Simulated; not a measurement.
Data sheet: CoCl2 (DFT)

CoCl2:
```yaml
crystal:
  lattice:
    - [1.71434, 0.98978, 6.18649]
    - [-1.71434, 0.98978, 6.18649]
    - [0.00000, -1.97955, 6.18649]
  atoms:
    - { symbol: Co, position: [0.00000, 0.00000, 0.00000] }
    - { symbol: Cl, position: [0.73837, 0.73837, 0.73837] }
    - { symbol: Cl, position: [0.26163, 0.26163, 0.26163] }
```
The run is spin-polarised; directions of the spins, atom by atom: ↑ 0 0.

Space group R-3m (No. 166); conventional cell a = b = 3.429 Å, c = 18.559 Å, α = β = 90.00°, γ = 120.00°.

Method: PBEsol (plane waves, PAW). Geometry: relaxed at this level of theory. Other levels are named where they apply.

**Cell and energy**

```yaml
volume_per_atom: 20.99 Å³
density: 3.42 g/cm³
Formation energy from the elements (no fitted shifts): -50 kJ/mol of atoms
```

**Electronic structure**

```yaml
electronic_character: metallic (no gap)
Density of states at the Fermi level: 1.4 states/eV per atom (mean over ±0.08 eV)
```

**Magnetism**

```yaml
magnetic_order: ferromagnetic
net_moment: 1.00 μB per atom
```

Measured values beside these (the calculation is for a static lattice, so differences also hold thermal and zero-point effects unless the basis says static lattice):

| quantity | measured | PBEsol | basis and source |
|---|---|---|---|
| ΔH_f (eV/atom) | -1.08 | -0.52 | room temperature; 298 K; as given in Amanda Wang, Ryan Kingsbury, Matthew McDermott et al., Scientific Reports (2021), doi:10.1038/s41598-021-94550-5 |

The first step of the workflow began from a Materials Project structure, measured or hypothetical; the Crystallography Open Database files this formula in space group No. 166, but the cells were not matched. Its standing as an ambient phase is unchecked. The PBEsol relaxation kept the symmetry of its start; its stability against distortions is not shown here. Magnetic state: ferromagnetic, chosen from 4 collinear starts compared on coarse meshes (ties went to the first, and starts can fall back to one state), not a proven ground state. No Hubbard U is applied. A crystal of weakly bound layers computed without a dispersion correction: the cell and the soft elastic constants depend strongly on that. The compound may be a true metal, but semilocal functionals without U, or a wrong spin order, can also close a gap. The references are the lowest solids computed at this level, not always the standard phases (solids in place of the gases).

Potentials: the later of the program's two PAW sets.
